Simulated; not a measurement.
Results of r²SCANh (PAW) for CdCl2 (R-3m, No. 166).

Settings: plane-wave cutoff 520 eV, 8×8×8 k mesh, Fermi–Dirac smearing 0.01 eV, scalar-relativistic PAW data made under PBE.

Cell (measured lattice):

```cif
data_Cd3Cl6
_chemical_formula_sum 'Cd3 Cl6'
_space_group_name_H-M_alt 'R-3m :H'
_space_group_IT_number 166
_space_group_name_Hall '-R 3 2"'
_cell_length_a 3.85000
_cell_length_b 3.85000
_cell_length_c 17.46000
_cell_angle_alpha 90.000
_cell_angle_beta 90.000
_cell_angle_gamma 120.000
loop_
_atom_site_label
_atom_site_type_symbol
_atom_site_symmetry_multiplicity
_atom_site_Wyckoff_symbol
_atom_site_fract_x
_atom_site_fract_y
_atom_site_fract_z
_atom_site_occupancy
Cd1 Cd 3 a 0.00000 0.00000 0.00000 1
Cl1 Cl 6 c 0.00000 0.00000 0.25000 1
```
(The calculation used a cell of 3 atoms; values per cell refer to that cell.)

Predict the band gap and smallest direct gap on the k points sampled.


band gap: 4.79 eV (on the SCF k mesh)
smallest direct gap on the k points sampled: 4.99 eV

Measured, for comparison: band gap 5.7 eV (temperature not stated, no zero-point or thermal correction, compiled measured gap; kind and temperature not stated; as tabulated in Kothakonda et al. (2022), arXiv:2208.02841).

Note: cell and atoms aren't relaxed at this level (largest force component 0.25 eV/Å, pressure -0.4 GPa).

Spin–orbit coupling is not included.

Static lattice: no zero-point or thermal effects.

The result took roughly 9 core-minutes.
